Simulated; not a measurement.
Zinc-blende InP, relaxed (plane waves) with several semilocal functionals. Each gives its own volume and its own elastic constant C11:

```tsv
level	V0 (Å³/atom)	elastic constant C11 (GPa)	ln V0	ln C11
LDA	24.726	100.6	3.2079	4.6112
PBEsol	25.389	94.73	3.2343	4.5510
r²SCAN+rVV10	25.490	99.64	3.2383	4.6016
r²SCAN	25.766	97.95	3.2491	4.5845
revPBE	27.013	83.01	3.2963	4.4190
RPBE	27.232	81.58	3.3044	4.4016
```

Problem. Fit a straight line to ln C11 against ln V0. What does it predict for PBE, whose volume is 26.453 Å³/atom?

Solution. With x = ln V0 and y = ln C11: means 3.25505 and 4.52815; Σ(Δx Δy) = -0.01670, Σ(Δx²) = 0.007107, so the slope is -2.35. At x = 3.2754 the line gives y = 4.52815 + (-2.35) × (3.2754 − 3.25505) = 4.4803, or 88.26 GPa. The run with PBE gives 86.96 GPa, -1.5 % from the line. The rows used scatter about it by up to 4.3 %, while the largest value lies 23 % above the smallest.

Measured: 101 GPa (measured, temperature not stated, not corrected to a static lattice; as tabulated in Oses et al. (2018), arXiv:1811.08464).

The program's density-functional and Hartree–Fock values are scalar-relativistic unless marked +SOC, with PAW data made under PBE.

The program is an electronic-structure code.
